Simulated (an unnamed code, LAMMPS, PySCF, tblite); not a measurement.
**Rock-salt LiCl, cohesive energy**

Reference value: 3.59 eV/atom (measured, static lattice: zero-point vibration energy added; as tabulated in Mejia-Rodriguez and Trickey (2018), arXiv:1807.09216).

| level (code) | value (eV/atom) | cell (Å³/atom) | error (eV/atom) |
|---|---|---|---|
| EIM (LAMMPS) | 3.58 | 16.91 | -0.01 |
| GFN1-xTB (tblite) | 4.43 | 14.73 | +0.84 |
| PBE (unnamed code) | 3.37 | 17.08 | -0.22 |
| PBE0 (PySCF) | 3.37 ± 0.04 | 16.68 | -0.22 |
| Hartree–Fock (PySCF) | 2.77 ± 0.05 | 18.03 | -0.82 |
| MP2 (PySCF) | 3.76 ± 0.1 | 15.75 | +0.17 |
| CCSD(T) (PySCF) | 3.66 ± 0.1 | 16.20 | +0.07 |

Leaving aside EIM (such potentials are often fitted to it), GFN1-xTB (doubt noted below): Closest of the ranked levels: CCSD(T) (+0.07 eV/atom). Among them Hartree–Fock (-0.82 eV/atom) misses by most. Within 0.3 eV/atom: PBE, PBE0, MP2, CCSD(T).

A ± on a computed value is a rough bar: the spread of its extrapolation, a floor set from checks against published values, or a statistical error. GFN1-xTB: the free atoms are run in the same model without spin. GFN1-xTB: the method was fitted mainly to molecules. GFN1-xTB: the run uses a supercell at the zone centre in place of a k mesh. Each level is taken at its own relaxed cell. The unnamed code's density-functional and Hartree–Fock values are scalar-relativistic unless marked +SOC, with PAW data made under PBE.

Empirical potentials (EIM) are fitted to chosen data: where that held the value shown, agreement is built in, and what lay outside the fit can be far off.

Differences are worked out from the printed values.

The unnamed code is a first-principles code.
